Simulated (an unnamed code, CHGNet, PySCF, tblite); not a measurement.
**Cohesive energy of diamond-structure Si: levels of theory against measurement**

Reference value: 4.68 ± 0.08 eV/atom (measured, from 0 K enthalpies of formation; zero-point vibration energy (9/8 kB θD) added; as tabulated in Csonka et al. (2009), arXiv:0903.4037).

| level (code) | value (eV/atom) | cell (Å³/atom) | error (eV/atom) |
|---|---|---|---|
| IPEA1-xTB (tblite) | 7.47 | 20.75 | +2.79 |
| CHGNet-r²SCAN | 4.59 | 20.14 | -0.09 |
| LDA (unnamed code) | 5.29 | 19.70 | +0.61 |
| PBE (PySCF) | 4.56 ± 0.04 | 20.50 | -0.12 |
| PBEsol-D3(BJ) (unnamed code) | 5.21 | 19.63 | +0.53 |
| r²SCAN (unnamed code) | 4.67 | 20.17 | -0.01 |
| r²SCAN0 (unnamed code) | 4.59 | 19.97 | -0.09 |
| r²SCANh (unnamed code) | 4.64 | 20.09 | -0.04 |
| Hartree–Fock (PySCF) | 3.12 ± 0.08 | 20.78 | -1.56 |
| MP2 (PySCF) | 5.20 ± 0.2 | 19.57 | +0.52 |
| CCSD(T) (PySCF) | 4.90 ± 0.2 | 19.89 | +0.22 |

Leaving aside IPEA1-xTB (doubt noted below), CHGNet-r²SCAN (doubt noted below): Once the reference is moved by up to 0.08 eV/atom (a margin picked here for doubts on the reference and the settings) and values within 0.03 eV/atom count as equal, the nearest can be r²SCAN (-0.01 eV/atom), r²SCANh (-0.04 eV/atom), r²SCAN0 (-0.09 eV/atom) or PBE (-0.12 eV/atom), going by the central computed values. CCSD(T) (+0.22 eV/atom) can't be ruled out as the nearest either, since its bar of ± 0.2 eV/atom overlaps the measured range. With those two still left aside, Hartree–Fock (-1.56 eV/atom) misses by most; in the whole table it is IPEA1-xTB (+2.79 eV/atom).

Published values of wave-function and many-body methods: 4.15 eV/atom (published CCSD value, static lattice, TZVP, extrapolated in k, at the 300 K lattice constant; McClain et al. (2017), arXiv:1701.04832).

Free atoms are spin-polarised, in the lowest state found; at levels without +SOC their spin–orbit coupling is left out.  A ± on a computed value is a rough bar: the spread of its extrapolation, a floor set from checks against published values, or a statistical error. IPEA1-xTB: the free atoms are run in the same model without spin. IPEA1-xTB: this parameter set was refitted to ionisation energies, not structures. IPEA1-xTB: the run uses a supercell at the zone centre in place of a k mesh. CHGNet-r²SCAN: free atoms can lie outside what these potentials were trained on. Each level is taken at its own relaxed cell. Cutoffs and k meshes differ between the levels. The unnamed code's density-functional and Hartree–Fock values are scalar-relativistic unless marked +SOC, with PAW data made under PBE.

Machine-learned potentials (CHGNet-r²SCAN) are trained on DFT data: a solid inside that data is no test of them.

Differences are worked out from the printed values.

The unnamed code is an electronic-structure program.
